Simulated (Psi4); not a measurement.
# S2O (Disulfur monoxide), step by step

Wanted: a geometry optimisation (r2SCAN/6-31G*), then vibrational wavenumbers, then a single-point energy (CCSD(T)/def2-TZVP) of S2O (Disulfur monoxide). 

Program for the calculation: Psi4 1.11.

**Measured values to compare with.**

From NIST CCCBDB, for the gas: dipole moment 1.47 D.

The runs below are set against these values where they give the same quantity.

## (1) The structure to begin with

The species is S2O (3 atoms), meant as a singlet with charge 0. SMILES: `O=S=S`. The shape is that of a GFN2-xTB optimisation. The run starts from this shape.

Bond lengths: O1–S2 1.448 Å, S2–S3 1.909 Å. Angles: O1–S2–S3 114.6°.

## (2) A geometry optimisation at r2SCAN/6-31G(d) (density fitting, Cartesian functions) (run 1)

calc.py reads:

```python
import psi4

psi4.set_memory(1600000000)
psi4.set_num_threads(1)
psi4.core.set_output_file('run.log', False)

molecule = psi4.geometry("""
0 1
O      0.81517116     2.25920538     0.91296449
S      1.05724507    -0.39771176     0.30103337
S     -1.87239734    -1.86149362    -1.21399786
units bohr
""")

psi4.set_options({
    'basis': '6-31G*',
    'geom_maxiter': 60,
})

e = psi4.optimize('r2scan', molecule=molecule)
print('E =', round(e, 9))
print(molecule.to_string(dtype='xyz', units='Angstrom'))
```

On the command line:

```
$ python calc.py
```

run.log:

```text
[...]
  Running in cs symmetry.
[...]
  Nuclear repulsion =  141.589657942115309
[...]
  Multiplicity = 1
[...]
  Nalpha       = 20
  Nbeta        = 20
[...]
    Number of basis functions: 53
[...]
   @DF-RKS iter   1:  -871.28164751228610    1.80054e-01   1.50363e-02 DIIS/ADIIS
[...]
   @DF-RKS iter   7:  -871.44453535924686   -3.86535e-12   5.56344e-09 DIIS
[...]
    Orbital Energies [Eh]
    ---------------------
    Doubly Occupied:
       1Ap   -88.716334     2Ap   -88.584230     3Ap   -19.033226
       4Ap    -8.004566     5Ap    -7.888523     6Ap    -5.950538
       1App   -5.949190     7Ap    -5.944680     8Ap    -5.835017
       2App   -5.832775     9Ap    -5.825237    10Ap    -1.049054
      11Ap    -0.793068    12Ap    -0.581745    13Ap    -0.437331
       3App   -0.428873    14Ap    -0.423633     4App   -0.296399
      15Ap    -0.283041    16Ap    -0.260625
[...]
  @DF-RKS Final Energy:  -871.44453535924686
   => Energetics <=
    Nuclear Repulsion Energy =            139.2590351232499870
    One-Electron Energy =               -1479.1435597120757848
    Two-Electron Energy =                 528.2651223396634350
    DFT Exchange-Correlation Energy =     -59.8251331100844794
    Empirical Dispersion Energy =           0.0000000000000000
    VV10 Nonlocal Energy =                  0.0000000000000000
    Total Energy =                       -871.4445353592468564
[...]
 Multipole Moments:
 ------------------------------------------------------------------------------------
     Multipole            Electronic (a.u.)      Nuclear  (a.u.)        Total (a.u.)
 ------------------------------------------------------------------------------------
 L = 1.  Multiply by 2.5417464519 to convert [e a0] to [Debye]
 Dipole X            :          0.2945271           -0.0061911            0.2883360
 Dipole Y            :         -0.4663097           -0.0128018           -0.4791115
 Dipole Z            :          0.0000000            0.0000000            0.0000000
 Magnitude           :                                                    0.5591829
[...]
  -Total Gradient:
     Atom            X                  Y                   Z
    ------   -----------------  -----------------  -----------------
       1        0.000486642213    -0.000683916980     0.000000000000
       2        0.000370306374    -0.000525530315     0.000000000000
       3        0.000048416075    -0.000397360692     0.000000000000
[...]
    Final optimized geometry and variables:
    Molecular point group: cs
    Full point group: Cs
    Geometry (in Bohr), charge = 0, multiplicity = 1:
    O            1.393320037914     2.881089823234     0.000000000000
    S            1.281781837175     0.069307340501     0.000000000000
    S           -1.978828798024    -1.510652365744     0.000000000000
[...]
```

Standard output:

```text
Some dependencies such as QCElemental have not yet finished migration to pydantic v2. If issues are encountered please downgrade pydantic or upgrade QCElemental as appropriate
Optimizer: Optimization complete!
E = -871.444535359
3
0 1 OS2
O                     0.737313211234     1.524607076349     0.000000000000
S                     0.678289737284     0.036675865125     0.000000000000
S                    -1.047151103732    -0.799402805197     0.000000000000
```

It took 12 s on 1 thread of Intel Xeon 6975P-C (Granite Rapids), shared host; peak memory 0.44 GiB.

The path in brief:

| step | energy from the first frame kept (eV) | largest force (eV/Å) |
| --- | --- | --- |
| 0 | 0.0000 | 2.5937 |
| 1 | -0.0589 | 0.8377 |
| 2 | -0.0689 | 0.2066 |
| 3 | -0.0696 | 0.0555 |
| 4 | -0.0696 | 0.0432 |

After the run. Bond lengths: O1–S2 1.489 Å, S2–S3 1.917 Å. Angles: O1–S2–S3 118.1°.

## (3) The harmonic vibrations at r2SCAN/6-31G(d) (density fitting, Cartesian functions) (run 2)

job.inp reads:

```
memory 1600 MB

molecule mol {
  0 1
  O      0.88894796     2.34505374     0.96411559
  S      1.02747055    -0.38426447     0.29315132
  S     -1.87953294    -1.91788871    -1.23170648
  units bohr
}

set {
  t                          298.15
  rotational_symmetry_number 1
}

frequency('r2scan/6-31G*')
```

On the command line:

```
$ psi4 -i job.inp -o job.out -n 1
```

job.out, shortened:

```text
[...]
  Running in cs symmetry.
[...]
  Nuclear repulsion =  139.259010797822441
[...]
  Multiplicity = 1
[...]
  Nalpha       = 20
  Nbeta        = 20
[...]
    Number of basis functions: 53
[...]
   @DF-RKS iter   1:  -871.28379018238320    9.95289e-02   1.49913e-02 ADIIS/DIIS
[...]
  Running in c1 symmetry.
[...]
   @DF-RKS iter  12:  -871.44453536181186   -4.29736e-11   8.50864e-09 DIIS
[...]
    Orbital Energies [Eh]
    ---------------------
    Doubly Occupied:
       1A    -88.716334     2A    -88.584230     3A    -19.033226
       4A     -8.004566     5A     -7.888523     6A     -5.950538
       7A     -5.949190     8A     -5.944680     9A     -5.835017
      10A     -5.832775    11A     -5.825237    12A     -1.049054
      13A     -0.793068    14A     -0.581745    15A     -0.437331
      16A     -0.428873    17A     -0.423633    18A     -0.296399
      19A     -0.283041    20A     -0.260625
[...]
  @DF-RKS Final Energy:  -871.44453536181186
   => Energetics <=
    Nuclear Repulsion Energy =            139.2590053190931201
    One-Electron Energy =               -1479.1435008677633505
    Two-Electron Energy =                 528.2650931631892490
    DFT Exchange-Correlation Energy =     -59.8251329763308703
    Empirical Dispersion Energy =           0.0000000000000000
    VV10 Nonlocal Energy =                  0.0000000000000000
    Total Energy =                       -871.4445353618118588
[...]
 Multipole Moments:
[...]
  -Total Gradient:
     Atom            X                  Y                   Z
    ------   -----------------  -----------------  -----------------
       1        0.000486675067    -0.000683893957    -0.000000409453
       2        0.000370668126    -0.000525355029    -0.000000312938
       3        0.000048022741    -0.000397558625    -0.000000120363
[...]
  ==> Harmonic Vibrational Analysis <==
[...]
  Freq [cm^-1]                 372.6637            670.2504           1156.6342
[...]
  IR activ [km/mol]            10.8270             45.7193             131.1598
[...]
  Total E_0, Enthalpy at 0 [K]                                                         -871.43952442 [Eh]
[...]
  Total H, Enthalpy at  298.15 [K]                                                     -871.43526563 [Eh]
[...]
  Total G, Gibbs energy at  298.15 [K]                                                 -871.46565281 [Eh]
[...]
```

Standard output:

```text
Warning: used thermodynamics relations inappropriate for low-frequency modes: ['372.6637']
```

Run time: 31 s. Hardware: 1 thread of Intel Xeon 6975P-C (Granite Rapids), shared host; peak memory 0.43 GiB.

## (4) A single-point energy at CCSD(T)/def2-TZVP (run 3)

calc.inp reads:

```
memory 1.6 GB

molecule mol {
  O
  S 1 1.489101
  S 2 1.917336 1 118.12458
}

set {
  basis           def2-TZVP
  reference       rhf
  scf_type        pk
  num_frozen_docc 11
}

energy('ccsd(t)')
```

On the command line:

```
$ psi4 -i calc.inp -o calc.out -n 1
```

calc.out:

```text
[...]
  Running in cs symmetry.
[...]
  Nuclear repulsion =  139.259007791376291
[...]
  Multiplicity = 1
[...]
  Nalpha       = 20
  Nbeta        = 20
[...]
    Number of basis functions: 105
[...]
   @RHF iter   1:  -869.81349821162507   -2.93933e-01   6.59632e-03 ADIIS/DIIS
[...]
   @RHF iter  15:  -869.92481382178585   -2.72848e-12   3.15242e-09 DIIS
[...]
    Orbital Energies [Eh]
    ---------------------
    Doubly Occupied:
       1Ap   -92.148524     2Ap   -91.999358     3Ap   -20.610066
       4Ap    -9.134058     5Ap    -9.003011     1App   -6.815052
       6Ap    -6.814486     7Ap    -6.813219     8Ap    -6.683350
       2App   -6.682476     9Ap    -6.681483    10Ap    -1.412353
      11Ap    -1.074795    12Ap    -0.819090    13Ap    -0.630367
      14Ap    -0.627300     3App   -0.597566    15Ap    -0.458600
       4App   -0.415255    16Ap    -0.406085
[...]
  @RHF Final Energy:  -869.92481382178585
   => Energetics <=
    Nuclear Repulsion Energy =            139.2590077913762912
    One-Electron Energy =               -1478.7146572616829872
    Two-Electron Energy =                 469.5308356485209060
    Total Energy =                       -869.9248138217858468
[...]
 Multipole Moments:
 ------------------------------------------------------------------------------------
     Multipole            Electronic (a.u.)      Nuclear  (a.u.)        Total (a.u.)
 ------------------------------------------------------------------------------------
 L = 1.  Multiply by 2.5417464519 to convert [e a0] to [Debye]
 Dipole X            :         -0.2043753            0.0056788           -0.1986965
 Dipole Y            :         -0.7511678           -0.0130372           -0.7642050
 Dipole Z            :          0.0000000            0.0000000            0.0000000
 Magnitude           :                                                    0.7896135
[...]
      * MP2 total energy                      = -870.521737312505934
[...]
      * CCSD total energy                     = -870.528757289029613
[...]
      * CCSD(T) total energy                  = -870.566796421762433
[...]
```

It took 13 s on 1 thread of Intel Xeon 6975P-C (Granite Rapids), shared host; peak memory 0.61 GiB.

## (5) Outcome

```
                                                                       quantity             value
                                  run 1, r2SCAN/6-31G*: total energy at the end     -871.44454 Eh
                                            run 1, r2SCAN/6-31G*: dipole moment            1.42 D
                                              run 1, r2SCAN/6-31G*: HOMO energy          -7.09 eV
                                              run 1, r2SCAN/6-31G*: LUMO energy          -4.93 eV
                                            run 1, r2SCAN/6-31G*: HOMO–LUMO gap           2.16 eV
                               run 2, r2SCAN/6-31G*: lowest harmonic wavenumber          373 cm⁻¹
                              run 2, r2SCAN/6-31G*: highest harmonic wavenumber         1157 cm⁻¹
                                        run 2, r2SCAN/6-31G*: zero-point energy       13.2 kJ/mol
run 2, r2SCAN/6-31G*: ideal-gas entropy at 298.15 K (symmetry number 1 as used)  64.0 cal/(mol K)
                                         run 3, CCSD(T)/def2-TZVP: total energy     -870.56680 Eh
                  run 3, CCSD(T)/def2-TZVP: HOMO energy (Hartree–Fock orbitals)         -11.05 eV
                  run 3, CCSD(T)/def2-TZVP: LUMO energy (Hartree–Fock orbitals)          -0.90 eV
                run 3, CCSD(T)/def2-TZVP: HOMO–LUMO gap (Hartree–Fock orbitals)          10.16 eV
         run 3, CCSD(T)/def2-TZVP: correlation energy (11 core orbitals frozen)        -642.0 mEh
                                       run 3, CCSD(T)/def2-TZVP: (T) correction        -38.04 mEh
                                        run 3, CCSD(T)/def2-TZVP: T1 diagnostic             0.024
```

In words: The optimisation (run 1, r2SCAN/6-31G*) took 5 steps and changed the energy by -0.070 eV. All 3 modes (run 2, r2SCAN/6-31G*) are real, so the shape is a minimum at this level. At r2SCAN/6-31G*: The measured dipole moment is 1.47 D (NIST CCCBDB); the computed value is 0.05 D (3 %) too low. The T1 diagnostic (run 3, CCSD(T)/def2-TZVP) of 0.024 is above the customary mark for such species, so a single reference may not serve. The triples (run 3, CCSD(T)/def2-TZVP) make up 5.9 % of the correlation energy.
